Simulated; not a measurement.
Zr₂Cu (MoSi2 or CaC2 type, space group No. 139), plane-wave PAW r²SCAN, all energies at zero smearing, with the estimated change up to a 700 eV cutoff added, with one set of potentials and settings (totals compare only within such a set). Cell of 3 atoms (2 Zr, 1 Cu): -15021.701 eV.

```json
[
 {"element": "Zr", "reference phase": "P6_3/mmc, 2 atoms in the cell", "E (eV/atom)": "-4195.0260"},
 {"element": "Cu", "reference phase": "Fm-3m, 1 atoms in the cell", "E (eV/atom)": "-6631.2396"}
]
```

Formation energy per atom, worked out: (-15021.701 − 2×(-4195.0260) − 1×(-6631.2396))/3 = -0.136 eV/atom (-13 kJ per mol of atoms), at 0 K, without zero-point energy or fitted corrections.

Measured, for comparison: ΔH_f (eV/atom) -0.11 [room temperature; 298 K; as given in Amanda Wang, Ryan Kingsbury, Matthew McDermott et al., Scientific Reports (2021), doi:10.1038/s41598-021-94550-5] against -0.14. The calculation is for a static lattice.

Space group I4/mmm (MoSi2 or CaC2 type). The workflow started from a Materials Project entry (that database holds measured and hypothetical structures alike); the Crystallography Open Database files this formula in space group No. 139, but the cells were not matched. Whether it is the stable phase at ambient conditions was not checked. Symmetry was held in the r²SCAN relaxation; whether a distortion lowers the energy is not shown. No spin polarisation was allowed. The references are the lowest solids computed at this level, not always the standard phases.

Potentials: the later of the program's two PAW sets.
